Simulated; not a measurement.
A calculation on zinc-blende CdTe returned lattice constant a 6.673 Å, bulk modulus 34.7 GPa.

For reference: lattice constant a 6.48 Å (measured, room temperature, no zero-point or thermal correction; as tabulated in Lucero et al. (2012), arXiv:1111.4515); bulk modulus 43.7 GPa (measured, room temperature, not corrected to a static lattice, our sources range from 42.0 to 43.7; as tabulated in Elmahjoubi et al. (2023), arXiv:2303.01780).

Task: Which level of theory produced these numbers?
A) r²SCAN
B) PBEsol+SOC
C) B3LYP (VWN-RPA form)
D) Hartree–Fock

Result: C, B3LYP (VWN-RPA form)

The others give: Hartree–Fock 6.752 Å, 36.9 GPa; r²SCAN 6.558 Å, 40.3 GPa; PBEsol+SOC 6.490 Å, 41.0 GPa.

Unless a cell is named, each level is at its own relaxed cell (B3LYP (VWN-RPA form) 37.14, Hartree–Fock 38.48, PBEsol+SOC 34.17, r²SCAN 35.25 Å³/atom).

Caveats: Hartree–Fock's cell volume is over a tenth larger than the measured one, in the same zinc-blende phase, since the method leaves out electron correlation. The program's density-functional and Hartree–Fock values are scalar-relativistic unless marked +SOC, with PAW data made under PBE.
